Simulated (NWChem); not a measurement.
# PBE0-D3(0)/3-21G (COSMO benzene) run of SO2 (sulfur dioxide)

Aim: a geometry optimisation of SO2 (sulfur dioxide). 

The calculation is run with NWChem 7.3.0.

## (1) The molecule

SO2: 3 atoms, total charge 0, spin state singlet. As SMILES, `O=S=O`. All atoms were displaced at random from a relaxed shape. The run starts from this shape.

Bond lengths: O1–S2 1.426 Å, S2–O3 1.467 Å. Angles: O1–S2–O3 113.5°.

## (2) A geometry optimisation at PBE0-D3(0)/3-21G (COSMO benzene)

Input file geom.xyz:

```xyz
3
O2S
O     -0.942840     0.609463    -0.505782
S      0.275301     0.383722     0.201035
O      0.671496    -1.028305     0.249191
```

Input file geom.nw:

```
start geom
title "O2S"
memory stack 880 mb heap 220 mb global 1100 mb

geometry units angstroms noautosym noautoz
  load geom.xyz
end

basis
  * library 3-21G
end

cosmo
  solvent benzene
end

dft
  xc pbe0
  disp vdw 3
  grid medium
  convergence density 0.001
  vectors input hcore
  print low
end

driver
  maxiter 30
end

task dft optimize
```

Launch:

```
$ nwchem geom.nw > geom.out
```

Q: Predict the results. Wanted: total energy at the end; dispersion energy; solvent term in the energy.

**Answer.** As computed:

At PBE0-D3(0)/3-21G (COSMO benzene):

| quantity | value |
| --- | --- |
| total energy at the end | -545.40669 Eh |
| dispersion energy | -0.53 kJ/mol |
| solvent term in the energy | -13.7 kJ/mol |

In words: At the final geometry: Bond lengths: O1–S2 1.570 Å, S2–O3 1.570 Å. Angles: O1–S2–O3 113.6°. The optimisation took 5 steps and changed the energy by -0.928 eV.

**Sources of the measured values.**

In its ground state SO$_2$ is a bent molecule with two equivalent, short S–O bonds of multiple-bond character, whose motions are a symmetric stretch $\nu_1$, a bend $\nu_2$ and an antisymmetric stretch $\nu_3$.

For the ground state, FTIR absorption of 1000 µL/L SO$_2$ in SF$_6$ at about atmospheric pressure has its characteristic peak at $1360$ cm$^{-1}$ [2]. The source calls this the symmetrical stretch [2], but the position is that of $\nu_3$; $\nu_1$ lies well below it. The monomer in its stable site in solid argon at 10 K has $\nu_3$ at $1355.0$ cm$^{-1}$ [3], and the small difference may come from the matrix.

Most of the values here are for the excited $\tilde{C}\,^1B_2$ state. Its 0–0 origin, from rotationally resolved UV spectra of earlier work, is $42573.450 \pm 0.004$ cm$^{-1}$ (uncertainties for this state are $2\sigma$) [1]. This origin includes the change in zero-point energy, which puts it roughly 700 cm$^{-1}$ below the difference between the potential minima. The same earlier work gives $\nu_2 = 377.483 \pm 0.004$ cm$^{-1}$, and a Coriolis-deperturbed fit based on earlier data gives $\nu_1 = 960.047 \pm 0.019$ cm$^{-1}$ [1].

IR-UV double resonance fluorescence in a supersonic jet places the $\nu_3$ fundamental at $212.576 \pm 0.006$ cm$^{-1}$ and the deperturbed levels $(0,0,3)$ and $(0,0,5)$ at $890.943 \pm 0.011$ and $1595.795 \pm 0.013$ cm$^{-1}$ [1]. The step from one to three quanta is thus 678 cm$^{-1}$, more than three times the fundamental, so no harmonic ladder describes this mode. Combination levels include $(0,1,1)$ at $582.196 \pm 0.010$ cm$^{-1}$, also deperturbed, and $(1,0,1)$ at $1261.311 \pm 0.007$ cm$^{-1}$ [1].

The effective rotational constants of the $\tilde{C}$ zero-point level, again from earlier work, are $A = 1.15050 \pm 0.00009$, $B = 0.34751 \pm 0.00005$ and $C = 0.26537 \pm 0.00004$ cm$^{-1}$ [1]. With one quantum of $\nu_3$ they become $1.1474 \pm 0.0016$, $0.3444 \pm 0.0005$ and $0.2614 \pm 0.0004$ cm$^{-1}$ [1].

In the absorption band between 190 and 220 nm, trace SO$_2$ in SF$_6$ has a peak at $205.79$ nm, located from the common zero of first-derivative spectra taken with an excimer lamp [4]. It is a single vibronic feature and not a vertical excitation energy.

Double ionisation of an effusive jet by $40.81$ eV photons, followed by electron and ion coincidences, yields O$_2^+$ + S$^+$ with an onset at about $35.3$ eV and peak intensity at about $36.2$ eV [5]. The channel arises from dication states in the region of $^3B_1$, $^1B_1$ and $^1B_2$, and its onset is well above the thermodynamic threshold for ground-state products [5].

Sources

[1] "Observation of b$_2$ symmetry vibrational levels of the SO$_2$ $\tilde{\mbox{C}}$ $^1$B$_2$ state: Vibrational level staggering, Coriolis interactions, and rotation-vibration constants" (2016, arXiv:1604.06817)
[2] "Electrochemical and Infrared Absorption Spectroscopy Detection of SF6 Decomposition Products" (2017, doi:10.3390/s17112627)
[3] "Structure and IR Spectroscopic Properties of HNCO Complexes with SO2 Isolated in Solid Argon" (2021, doi:10.3390/molecules26216441)
[4] "Application of Excimer Lamp in Quantitative Detection of SF6 Decomposition Component SO2" (2021, doi:10.3390/s21248165)
[5] "Abiotic molecular oxygen production -- ionic pathway from sulphur dioxide" (2021, arXiv:2108.12672)

The NWChem run behind this (3 atoms in its input) took 9.3 s on one thread of Intel Xeon Platinum 8488C (Sapphire Rapids). The host was shared, so the time is rough.
